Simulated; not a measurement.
TaC (rock salt, space group No. 225), PBEsol in a plane-wave PAW code, all energies at zero smearing, with the estimated change up to a 700 eV cutoff added, with one set of potentials and settings (totals compare only within such a set). Cell of 2 atoms (1 Ta, 1 C): -10055.467 eV.

```
element                reference phase  E (eV/atom)
-------  -----------------------------  -----------
Ta          Im-3m, 1 atoms in the cell   -9807.4091
C        P6_3/mmc, 4 atoms in the cell    -246.6953
```

Formation energy per atom, worked out: (-10055.467 − 1×(-9807.4091) − 1×(-246.6953))/2 = -0.681 eV/atom (-66 kJ per mol of atoms), at 0 K, without zero-point energy or fitted corrections.

Measured, for comparison: ΔH_f (eV/atom) -0.75 [room temperature; 298 K; as given in Amanda Wang, Ryan Kingsbury, Matthew McDermott et al., Scientific Reports (2021), doi:10.1038/s41598-021-94550-5] against -0.68. The calculation is for a static lattice.

Space group Fm-3m (rock salt). The cell was relaxed with PBEsol under the symmetry of its start. No spin polarisation was allowed. The references are the lowest solids computed at this level, not always the standard phases. Spin–orbit coupling is left out wherever it is not named.

Potentials: the earlier of the program's two PAW sets. The files were generated under PBE; for other functionals the program regenerates the frozen cores, and for LDA and PBEsol the local potential too.
